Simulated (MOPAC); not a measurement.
**C2H6OS (dimethyl sulfoxide) at PM6-D3H4**

What is the adiabatic ionisation energy of C2H6OS (dimethyl sulfoxide) at PM6-D3H4? 

The calculation is run with MOPAC 23.2.5.

11 further runs of the same task are left out: 1 that didn't finish, 10 set aside as unsound or not needed.

**What was measured.**

From NIST CCCBDB, for the gas: dipole moment 3.96 D.

CRC Handbook of Chemistry and Physics quotes, for the gas at 298.15 K: heat of formation -36.2 kcal/mol.

How close the calculation comes is told below.

## Step 1: The system as given

The species is C2H6OS (10 atoms), meant as a singlet with charge 0. As SMILES, `CS(C)=O`. All atoms were displaced at random from a relaxed shape. The run starts from this shape.

Bond lengths: C1–S2 1.844 Å, S2–C3 1.874 Å, S2–O4 1.448 Å, C1–H5 1.090 Å, C1–H6 1.079 Å, C1–H7 1.078 Å, C3–H8 1.091 Å, C3–H9 1.055 Å, C3–H10 1.080 Å. Some angles: C1–S2–C3 94.7°, C1–S2–O4 107.0°, C3–S2–O4 106.3°, S2–C1–H5 108.0°, S2–C1–H6 109.2°, S2–C1–H7 109.1°, S2–C3–H8 107.9°, S2–C3–H9 109.7°, S2–C3–H10 108.1°, H5–C1–H6 110.1°.

## Step 2: A geometry optimisation at PM6-D3H4

File mol.mop:

```
PM6-D3H4 DISP PRECISE GNORM=0.02 CYCLES=300 GRADIENTS AUX(PRECISION=9) THREADS=1
C2H6OS optimise
CS(C)=O
C     -0.560982 +1     1.037719 +1    -0.722105 +1
S      0.364801 +1    -0.549817 +1    -0.869235 +1
C      0.710038 +1    -0.698067 +1     0.966976 +1
O     -0.604335 +1    -1.577428 +1    -1.185753 +1
H     -0.912245 +1     1.315691 +1    -1.716217 +1
H     -1.400473 +1     0.899329 +1    -0.058173 +1
H      0.107961 +1     1.804806 +1    -0.366851 +1
H     -0.247029 +1    -0.681274 +1     1.490407 +1
H      1.315960 +1     0.106064 +1     1.281730 +1
H      1.186269 +1    -1.651301 +1     1.143875 +1
```

On the command line:

```bash
$ mopac mol.mop
```

mol.out (excerpt; [...] marks lines left out):

```text
MOPAC v23.2.5
PM6-D3H4 CALCULATION RESULTS
[...]
 *  GNORM      - EXIT WHEN GRADIENT NORM DROPS BELOW 0.020
[...]
           Empirical Formula: C2 H6 O S  =    10 atoms
      MOLECULAR POINT GROUP   :   C1
[...]
 CYCLE:     1 TIME:   0.008 TIME LEFT:  2.00D  GRAD.:    87.985 HEAT: -19.41288
[...]
 CYCLE:    36 TIME:   0.000 TIME LEFT:  2.00D  GRAD.:     0.020 HEAT: -22.90356
[...]
     SCF FIELD WAS ACHIEVED
[...]
                              SUM =        -22.90356 KCAL/MOL = FINAL HEAT OF FORMATION
          TOTAL ENERGY            =       -791.97694 EV
          ELECTRONIC ENERGY       =      -2467.09588 EV
          CORE-CORE REPULSION     =       1675.11894 EV
          COSMO AREA              =        110.55 SQUARE ANGSTROMS
          COSMO VOLUME            =         97.47 CUBIC ANGSTROMS
          GRADIENT NORM           =          0.01980          =       0.00626 PER ATOM
          IONIZATION POTENTIAL    =          8.363013 EV
          HOMO LUMO ENERGIES (EV) =         -8.363  0.985
          NO. OF FILLED LEVELS    =         13
          MOLECULAR WEIGHT        =         78.1288         POINT GROUP:  Cs
[...]
                             CARTESIAN COORDINATES
   1    C       -0.562015064     1.041315137    -0.749921255
   2    S        0.362810117    -0.525299385    -0.823181093
   3    C        0.708104132    -0.722060874     0.953603912
   4    O       -0.613125652    -1.583024635    -1.190372204
   5    H       -0.905296077     1.276799004    -1.781207618
   6    H       -1.455674561     0.960055341    -0.097085544
   7    H        0.103486556     1.845422330    -0.383459385
   8    H       -0.225697672    -0.748295522     1.552569867
   9    H        1.355778857     0.106365957     1.297095265
  10    H        1.234340285    -1.692596688     1.087707388
           Empirical Formula: C2 H6 O S  =    10 atoms
[...]
              NET ATOMIC CHARGES AND DIPOLE CONTRIBUTIONS
  ATOM NO.   TYPE          CHARGE      No. of ELECS.   s-Pop       p-Pop       d-Pop
    1          C          -0.728231        4.7282     1.13434     3.59389
    2          S           1.071141        4.9289     1.81873     2.78247     0.32766
    3          C          -0.728224        4.7282     1.13434     3.59389
    4          O          -0.748635        6.7486     1.89191     4.85672
    5          H           0.194505        0.8055     0.80549
    6          H           0.191625        0.8084     0.80838
    7          H           0.180843        0.8192     0.81916
    8          H           0.191634        0.8084     0.80837
    9          H           0.180839        0.8192     0.81916
   10          H           0.194502        0.8055     0.80550
 DIPOLE           X         Y         Z       TOTAL
 POINT-CHG.     3.588     3.375     0.818     4.993
 HYBRID        -1.225     0.183     1.102     1.658
 SUM            2.363     3.557     1.920     4.682
[...]
 * JOB ENDED NORMALLY *
[...]
```

Wall time 0.14 s (1 thread of Arm Neoverse V2, shared host).

The path in brief:

```csv
step,energy from the first frame kept (eV),largest force (eV/Å)
0,0.0000,1.9754
2,-0.1041,0.9140
4,-0.1375,0.2906
6,-0.1429,0.1715
8,-0.1473,0.0887
10,-0.1502,0.0762
12,-0.1507,0.0350
14,-0.1512,0.0258
16,-0.1513,0.0107
18,-0.1513,0.0080
20,-0.1513,0.0050
22,-0.1513,0.0019
24,-0.1513,0.0023
26,-0.1513,0.0026
28,-0.1513,0.0051
30,-0.1514,0.0074
32,-0.1514,0.0024
34,-0.1514,0.0008
35,-0.1514,0.0004
```

After the run. Bond lengths: C1–S2 1.821 Å, S2–C3 1.821 Å, S2–O4 1.485 Å, C1–H5 1.112 Å, C1–H6 1.110 Å, C1–H7 1.106 Å, C3–H8 1.110 Å, C3–H9 1.106 Å, C3–H10 1.112 Å. Some angles: C1–S2–C3 98.6°, C1–S2–O4 106.8°, C3–S2–O4 106.8°, S2–C1–H5 107.6°, S2–C1–H6 111.7°, S2–C1–H7 109.5°, S2–C3–H8 111.7°, S2–C3–H9 109.5°, S2–C3–H10 107.6°, H5–C1–H6 108.2°.

## Step 3: The doublet cation: a geometry optimisation at PM6-D3H4

File input.mop:

```
PM6-D3H4 DISP CHARGE=1 CYCLES=300 GNORM=0.05 AUX(PRECISION=9) THREADS=1
C2H6OS optimise

C     -0.562015 +1     1.041315 +1    -0.749921 +1
S      0.362810 +1    -0.525299 +1    -0.823181 +1
C      0.708104 +1    -0.722061 +1     0.953604 +1
O     -0.613126 +1    -1.583025 +1    -1.190372 +1
H     -0.905296 +1     1.276799 +1    -1.781208 +1
H     -1.455675 +1     0.960055 +1    -0.097086 +1
H      0.103487 +1     1.845422 +1    -0.383459 +1
H     -0.225698 +1    -0.748296 +1     1.552570 +1
H      1.355779 +1     0.106366 +1     1.297095 +1
H      1.234340 +1    -1.692597 +1     1.087707 +1
```

On the command line:

```bash
$ mopac input.mop
```

input.out (excerpt; [...] marks lines left out):

```text
MOPAC v23.2.5
PM6-D3H4 CALCULATION RESULTS
[...]
 *  GNORM      - EXIT WHEN GRADIENT NORM DROPS BELOW 0.050
[...]
           Empirical Formula: C2 H6 O S  =    10 atoms
      MOLECULAR POINT GROUP   :   Cs
[...]
 CYCLE:     1 TIME:   0.012 TIME LEFT:  2.00D  GRAD.:   144.102 HEAT:  162.7073
[...]
 CYCLE:    42 TIME:   0.004 TIME LEFT:  2.00D  GRAD.:     0.044 HEAT:  145.9629
[...]
     SCF FIELD WAS ACHIEVED
[...]
                              SUM =        145.96289 KCAL/MOL = FINAL HEAT OF FORMATION
          TOTAL ENERGY            =       -784.67572 EV
          ELECTRONIC ENERGY       =      -2474.00816 EV
          CORE-CORE REPULSION     =       1689.33245 EV
          COSMO AREA              =        109.03 SQUARE ANGSTROMS
          COSMO VOLUME            =         94.14 CUBIC ANGSTROMS
          GRADIENT NORM           =          0.04384          =       0.01386 PER ATOM
          IONIZATION POTENTIAL    =         14.583243 EV
          ALPHA SOMO LUMO (EV)    =        -14.583 -4.943
          BETA  SOMO LUMO (EV)    =        -17.014 -5.890
          NO. OF ALPHA ELECTRONS  =         13
          NO. OF BETA  ELECTRONS  =         12
          MOLECULAR WEIGHT        =         78.1288         POINT GROUP:  Cs
[...]
              NET ATOMIC CHARGES AND DIPOLE CONTRIBUTIONS
  ATOM NO.   TYPE          CHARGE      No. of ELECS.   s-Pop       p-Pop       d-Pop
    1          C          -0.924452        4.9245     1.14508     3.77937
    2          S           1.845090        4.1549     1.49908     2.29105     0.36478
    3          C          -0.924424        4.9244     1.14508     3.77935
    4          O          -0.601155        6.6012     1.87009     4.73106
    5          H           0.273280        0.7267     0.72672
    6          H           0.268225        0.7318     0.73178
    7          H           0.260975        0.7390     0.73902
    8          H           0.268494        0.7315     0.73151
    9          H           0.260860        0.7391     0.73914
   10          H           0.273107        0.7269     0.72689
 DIPOLE           X         Y         Z       TOTAL
 POINT-CHG.     2.673     3.299     1.424     4.479
 HYBRID        -0.473     0.420     0.789     1.011
 SUM            2.201     3.720     2.213     4.856
[...]
                    (S**2)  =    0.757224
[...]
 * JOB ENDED NORMALLY *
[...]
```

Wall time 0.18 s (1 thread of Arm Neoverse V2, shared host).

Step by step:

```csv
step,energy from the first frame kept (eV),largest force (eV/Å)
0,0.0000,4.5791
2,-0.5533,1.8828
4,-0.6257,0.6404
6,-0.6838,0.4934
8,-0.7125,0.2984
10,-0.7203,0.1627
12,-0.7248,0.0519
14,-0.7253,0.0352
16,-0.7257,0.0346
18,-0.7259,0.0141
20,-0.7259,0.0098
22,-0.7260,0.0048
24,-0.7260,0.0030
26,-0.7260,0.0038
28,-0.7260,0.0129
30,-0.7260,0.0051
32,-0.7256,0.0505
34,-0.7260,0.0075
36,-0.7261,0.0083
38,-0.7261,0.0072
40,-0.7261,0.0015
41,-0.7261,0.0013
```

After the run. Bond lengths: C1–S2 1.712 Å, S2–C3 1.712 Å, S2–O4 1.410 Å, C1–H5 1.134 Å, C1–H6 1.130 Å, C1–H7 1.126 Å, C3–H8 1.130 Å, C3–H9 1.126 Å, C3–H10 1.134 Å. Some angles: C1–S2–C3 107.8°, C1–S2–O4 117.3°, C3–S2–O4 117.2°, S2–C1–H5 112.1°, S2–C1–H6 114.4°, S2–C1–H7 113.6°, S2–C3–H8 114.3°, S2–C3–H9 113.7°, S2–C3–H10 112.1°, H5–C1–H6 104.4°.

## Step 4: Outcome

At PM6-D3H4:

| quantity | value |
| --- | --- |
| run 1, PM6-D3H4: total energy at the end | -29.10462 Eh |
| run 1, PM6-D3H4: dipole moment | 4.68 D |
| run 1, PM6-D3H4: HOMO energy | -8.36 eV |
| run 1, PM6-D3H4: LUMO energy | 0.98 eV |
| run 1, PM6-D3H4: HOMO–LUMO gap | 9.35 eV |
| run 1, PM6-D3H4: dispersion energy | -3.25 kJ/mol |
| run 1, PM6-D3H4: heat of formation | -22.9 kcal/mol |
| doublet cation: total energy at the end | -28.83630 Eh |
| doublet cation: HOMO energy (over α and β) | -14.58 eV |
| doublet cation: LUMO energy (over α and β) | -5.89 eV |
| doublet cation: dispersion energy | -3.32 kJ/mol |
| doublet cation: heat of formation | 146.0 kcal/mol |
| doublet cation: ⟨S²⟩ | 0.757 |
| adiabatic ionisation energy (to the doublet cation, no zero-point term) | 7.323 eV |

In words: The adiabatic ionisation energy (to the doublet cation, no zero-point term) is 7.32 eV (169 kcal/mol). The optimisation (run 1, PM6-D3H4) took 35 steps and changed the energy by -0.151 eV. The measured dipole moment is 3.96 D (NIST CCCBDB); the computed value is 0.72 D (18 %) too high. The measured heat of formation at 298 K is -36.2 kcal/mol (CRC Handbook of Chemistry and Physics); the method is off by +13.3 kcal/mol. The optimisation (doublet cation) took 41 steps and changed the energy by -0.726 eV.
